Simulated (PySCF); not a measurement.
# boron monofluoride (BF): electronic excitations and core binding energies

Aim: predict the electronic excitations and core binding energies of boron monofluoride (BF) (`[B]F`).

Programs: PySCF 2.14.0, with density-fitted response routines of our own. Each step states its level of theory. These are calculated values for one molecule in the gas phase, unless marked as measured. Atoms count from 0, in the outputs and in this text.

**Experimental background.**

Huber, Herzberg, Constants of Diatomic Molecules, NIST Chemistry WebBook reports, for the gas: excitation to a 3Pir 3.6134 eV; excitation to A 1Pi 6.3427 eV; excitation to b 3Sigma+ 7.5674 eV; excitation to B 1Sigma+ (3ssigma) 8.1029 eV; excitation to c 3Sigma+ 8.3125 eV; excitation to C 1Sigma+ (3psigma) 8.5587 eV; excitation to d 3Pi 8.767 eV; excitation to D 1Pi (3ppi) 8.9448 eV.

The runs below are set against these values where they give the same quantity.

## (1) The starting structure

2 atoms, charge 0, multiplicity 1; geometry from: GFN2-xTB.

Bonds of the start (Å): B0–F1 1.24.

## (2) Excited states and response: CAM-B3LYP/def2-SVPD

The job: settings as JSON, then the geometry in Å.

```
{"job": {"kind": "uv", "xc": "CAM-B3LYP", "basis": "def2-SVPD", "nstates": 8, "ntriplets": 3}, "charge": 0, "multiplicity": 1}
B      0.623473    -0.002540    -0.003264
F     -0.620716     0.003808    -0.010884
```

Level: TDDFT CAM-B3LYP/def2-SVPD, vertical, gas phase, core orbitals frozen in the response.

The log of the run:

```text
coarse grid: 2176 points
cycle   1  E = -124.4853335299  dE =  1.131e-01  |g| = 3.678e-01  |ddm| = 1.580e+00
cycle   2  E = -124.4680388857  dE =  1.729e-02  |g| = 5.217e-01  |ddm| = 5.353e-01
cycle   3  E = -124.5106825307  dE = -4.264e-02  |g| = 1.550e-02  |ddm| = 2.969e-01
cycle   4  E = -124.5107447088  dE = -6.218e-05  |g| = 3.742e-03  |ddm| = 3.322e-02
cycle   5  E = -124.5107488944  dE = -4.186e-06  |g| = 3.332e-04  |ddm| = 7.648e-03
final grid: 22816 points
cycle   6  E = -124.5293645168  dE = -2.428e-05  |g| = 2.064e-03  |ddm| = 1.995e-02
cycle   7  E = -124.5293646773  dE = -1.605e-07  |g| = 2.245e-03  |ddm| = 3.056e-03
cycle   8  E = -124.5293654114  dE = -7.340e-07  |g| = 2.622e-04  |ddm| = 1.330e-03
cycle   9  E = -124.5293654294  dE = -1.804e-08  |g| = 7.138e-05  |ddm| = 3.295e-04
cycle  10  E = -124.5293654304  dE = -1.019e-09  |g| = 4.546e-06  |ddm| = 9.058e-05
cycle  11  E = -124.5293654304  dE = -9.464e-12  |g| = 9.677e-07  |ddm| = 1.065e-05
converged SCF energy = -124.5293654304

Static polarisability (au): isotropic 19.640, principal 17.837 20.542 20.542

Singlet excitations
state   eV       nm        f      main configurations
  1   6.2648    197.9   0.22801   H->L+1 0.98
  2   6.2648    197.9   0.22801   H->L 0.98
  3   8.3745    148.0   0.01459   H->L+2 0.99
  4   9.4919    130.6   0.34739   H->L+3 0.89, H->L+4 0.11
  5  10.6387    116.5   0.01700   H->L+4 0.88, H->L+3 0.11
  6  10.7614    115.2   0.00000   H->L+8 1.00
  7  10.7614    115.2   0.00000   H->L+7 1.00
  8  10.9570    113.2   0.07182   H->L+5 0.92

Triplet excitations (Tamm-Dancoff, eV): 3.3155 3.3155 7.3774
```

Run time: 0.8 s. Hardware: 1 thread, shared host.

The orbitals next to the gap, with their largest atomic shares:

```tsv
orbital	eV	atoms
HOMO−3	-19.34	F1 88 %, B0 12 %
HOMO−2	-16.91	F1 88 %, B0 12 %
HOMO−1	-16.91	F1 88 %, B0 12 %
HOMO	-9.41	B0 81 %, F1 19 %
LUMO	0.18	B0 73 %, F1 27 %
LUMO+1	0.18	B0 73 %, F1 27 %
LUMO+2	1.59	B0 82 %, F1 18 %
```

With each of the 8 states as a Gaussian band of 0.4 eV half-width at 1/e, the curve within the window shown has maxima at 198 nm (ε 18,000), 148 nm (ε 600), 130 nm (ε 14,000), 113 nm (ε 3,300) L/(mol cm). Beyond the last state computed it falls off for lack of states. The curve at chosen wavelengths:

```tsv
nm	ε (L/mol/cm)
110	1720
114	3254
119	1005
123	1871
127	9227
132	13059
136	5597
140	1193
145	546
149	579
153	364
158	99
162	22
166	6
170	27
175	293
179	1251
183	3748
188	9534
192	14804
196	18101
201	17330
205	13610
209	9099
214	4509
218	2238
```

Ground-state properties from the same run:

```tsv
property	computed
dipole moment (D)	1.08
polarisability (Å³)	2.91
HOMO–LUMO gap (eV)	9.59
−ε(HOMO) (eV)	9.41
```

Measured excitation energies, for comparison:

```tsv
state	eV	kind
a 3Pir	3.61	Te (adiabatic, minimum to minimum, no zero-point energy)
A 1Pi	6.34	Te (adiabatic, minimum to minimum, no zero-point energy)
b 3Sigma+	7.57	Te (adiabatic, minimum to minimum, no zero-point energy)
B 1Sigma+ (3ssigma)	8.10	Te (adiabatic, minimum to minimum, no zero-point energy)
c 3Sigma+	8.31	Te (adiabatic, minimum to minimum, no zero-point energy)
C 1Sigma+ (3psigma)	8.56	Te (adiabatic, minimum to minimum, no zero-point energy)
d 3Pi	8.77	Te (adiabatic, minimum to minimum, no zero-point energy)
D 1Pi (3ppi)	8.94	Te (adiabatic, minimum to minimum, no zero-point energy)
```

Sources: gas; Huber, Herzberg, Constants of Diatomic Molecules, NIST Chemistry WebBook.

## (3) Core holes by ΔSCF: SCAN, X2C

The job: settings as JSON, then the geometry in Å.

```
{"job": {"kind": "xps"}, "charge": 0, "multiplicity": 1}
B      0.623473    -0.002540    -0.003264
F     -0.620716     0.003808    -0.010884
```

Level: delta-SCF UKS SCAN, pcX-2 on the ionised atom, pcseg-1 elsewhere, spin-free X2C.

The log of the run:

```text
ground state, core basis on atom 0 (B), 59 functions
  cycle   1  E = -124.69049489  |g| = 3.23e-01
  cycle   2  E = -124.63754861  |g| = 6.64e-01
  cycle   3  E = -124.70606970  |g| = 3.50e-02
  cycle   4  E = -124.70636896  |g| = 5.78e-03
  cycle   5  E = -124.70637638  |g| = 1.05e-03
  cycle   6  E = -124.70637578  |g| = 2.45e-04
  E(ground) = -124.70090989 Eh
hole in B 1s of atom 0
  cycle   1  E = -116.99828659  |g| = 1.10e+00
  cycle   2  E = -116.04031343  |g| = 1.95e+00
  cycle   3  E = -117.11168788  |g| = 7.82e-01
  cycle   4  E = -117.31426732  |g| = 9.86e-02
  cycle   5  E = -117.31649449  |g| = 3.04e-02
  cycle   6  E = -117.31685897  |g| = 2.41e-03
  cycle   7  E = -117.31686071  |g| = 7.01e-04
  cycle   8  E = -117.31686031  |g| = 2.43e-04
  E(ion) = -117.31317932 Eh   <S^2> = 0.7610   hole on atom = 1.000   binding energy = 201.030 eV
ground state, core basis on atom 1 (F), 59 functions
  cycle   1  E = -124.75370848  |g| = 1.30e-01
  cycle   2  E = -124.75212266  |g| = 1.26e-01
  cycle   3  E = -124.75362764  |g| = 6.73e-02
  cycle   4  E = -124.75423822  |g| = 1.36e-03
  cycle   5  E = -124.75423912  |g| = 2.10e-04
  E(ground) = -124.74907372 Eh
hole in F 1s of atom 1
  cycle   1  E = -98.30589710  |g| = 2.57e+00
  cycle   2  E = -98.30876962  |g| = 2.08e+00
  cycle   3  E = -99.14903281  |g| = 2.80e-01
  cycle   4  E = -99.16567065  |g| = 4.01e-02
  cycle   5  E = -99.16615481  |g| = 1.01e-02
  cycle   6  E = -99.16618643  |g| = 1.21e-03
  cycle   7  E = -99.16618628  |g| = 3.60e-04
  E(ion) = -99.16842572 Eh   <S^2> = 0.7568   hole on atom = 1.000   binding energy = 696.085 eV
```

It took 1 s on 1 thread, shared host.

The holes in one table. −ε is the ground-state orbital energy:

```tsv
hole	stands for	environment	ΔSCF (eV)	−ε (eV)	⟨S²⟩
B1s on B0	B0	boron bonded to F	201.03	182.8	0.761
F1s on F1	F1	fluorine bonded to B	696.08	669.3	0.757
```

## (4) Summary of results

```
                                quantity                        value
    lowest singlet (CAM-B3LYP/def2-SVPD)  6.26 eV (198 nm), f = 0.228
brightest single state of those computed  state 4, 9.49 eV, f = 0.347
                          lowest triplet                      3.32 eV
        B1s binding energies, SCAN/pcX-2                 B0 201.03 eV
        F1s binding energies, SCAN/pcX-2                 F1 696.08 eV
```

What this shows: The lowest computed singlet (6.26 eV, vertical) stands against 6.34 eV for the lowest singlet in the measured list, an adiabatic value that should lie below a vertical one; the two are paired by order alone, not by symmetry. The lowest computed triplet (3.32 eV, vertical) stands against 3.61 eV for the lowest triplet in the measured list, an adiabatic value that should lie below a vertical one; the two are paired by order alone, not by symmetry. The lowest singlet, at 6.26 eV, is HOMO→LUMO+1 0.98 and is bright; of the 8 states computed, the strongest absorption comes from states 1 to 2 together at 6.26 eV. The lowest triplet lies 2.95 eV below the lowest singlet (triplets in Tamm-Dancoff, singlets in full TDDFT). States above −ε(HOMO) lie where TDDFT describes them poorly and they hang on the basis; the brightest is among them.
